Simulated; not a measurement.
## Computed properties of TiPbO3

TiPbO₃:
```cif
data_O3PbTi
_chemical_formula_sum 'Pb1 Ti1 O3'
_space_group_name_H-M_alt 'Pm-3m'
_space_group_IT_number 221
_space_group_name_Hall '-P 4 2 3'
_cell_length_a 3.96655
_cell_length_b 3.96655
_cell_length_c 3.96655
_cell_angle_alpha 90.000
_cell_angle_beta 90.000
_cell_angle_gamma 90.000
loop_
_atom_site_label
_atom_site_type_symbol
_atom_site_symmetry_multiplicity
_atom_site_Wyckoff_symbol
_atom_site_fract_x
_atom_site_fract_y
_atom_site_fract_z
_atom_site_occupancy
Pb1 Pb 1 a 0.00000 0.00000 0.00000 1
Ti1 Ti 1 b 0.50000 0.50000 0.50000 1
O1 O 3 c 0.00000 0.50000 0.50000 1
```

Space group Pm-3m (No. 221), cubic perovskite; conventional cell a = b = c = 3.967 Å, α = β = γ = 90.00°.

Method: PBE (plane waves, PAW). Structure relaxed to zero pressure with the same functional. Other levels are named where they apply.

### Cell and energy

```yaml
volume_per_atom: 12.48 Å³
density: 8.06 g/cm³
Formation energy from the elements (no fitted shifts): -2.25 eV/atom
```

### Electronic structure

```yaml
band_gap: 1.66 eV (smallest direct gap 1.66 eV)
valence_band_maximum: at X
conduction_band_minimum: at Γ
Electron effective mass, band 1 of 3 at the edge: 1.0 along [110], 0.76 along [111] (mₑ)
Electron effective mass, band 2 of 3 at the edge: 0.46 along [100], 0.85 along [110], 0.67 along [111] (mₑ)
Electron effective mass, band 3 of 3 at the edge: 0.46 along [100], 0.46 along [110], 0.67 along [111] (mₑ)
Electron effective mass with spin–orbit coupling, band 1 of 2 at the edge: 1.4 along [100], 0.93 along [110], 0.73 along [111] (mₑ)
Electron effective mass with spin–orbit coupling, band 2 of 2 at the edge: 0.47 along [100], 0.56 along [110], 0.67 along [111] (mₑ)
hole_effective_mass: 0.24, 0.77, 0.77 mₑ (principal values)
Hole effective mass with spin–orbit coupling: 0.23, 0.76, 0.76 mₑ (principal values)
HSE06 gap on the PBE cell: 2.75 eV
Gap with spin–orbit coupling: 1.62 eV
```

### Mechanics

```yaml
Bulk modulus (Birch–Murnaghan fit): 173 GPa
Pressure derivative B′: 4.5
Elastic constants (relaxed ions, GPa): C11 = 282, C12 = 119, C44 = 97.7
mechanical_stability: stable (all eigenvalues of C positive)
hill_bulk_and_shear_moduli: 173 and 90.9 GPa
Young's modulus: 232 GPa
Poisson's ratio: 0.28
debye_temperature_from_the_elastic_constants: 480 K
```

### Dielectric response

```yaml
Electronic dielectric constant ε∞ (DFPT): 8.50
Born charges (a third of the trace): Pb +3.86, Ti +7.27, O -3.71 e
```

### Phonons

```yaml
Highest zone-centre frequency (without LO–TO term): 460 cm^-1
zone_centre_stability: unstable, softest mode 191i cm⁻¹
dynamical_stability_on_the_path: unstable, down to 193i cm⁻¹
```

### Charges

```yaml
bader_charges: Pb +1.39, Ti +2.25, O -1.21 e
```

Measured values beside these (the calculation is for a static lattice, so differences also hold thermal and zero-point effects unless the basis says static lattice):

| quantity | measured | PBE | basis and source |
|---|---|---|---|
| a (Å) | 3.930 | 3.967 | 0 K or low temperature; 0 K; cubic phase extrapolated to 0 K; as given in D. I. Bilc, R. Orlando, R. Shaltaf et al., Physical Review B (2008), arXiv:0805.0753 |

This is a known high-temperature phase of the composition, computed here at zero pressure and temperature. The cell was relaxed with PBE under the symmetry of its start. The run is not spin-polarised. The references are the lowest solids computed at this level, not always the standard phases (solids in place of the gases). Spin–orbit coupling is left out wherever it is not named.

Potentials: the later of the program's two PAW sets.
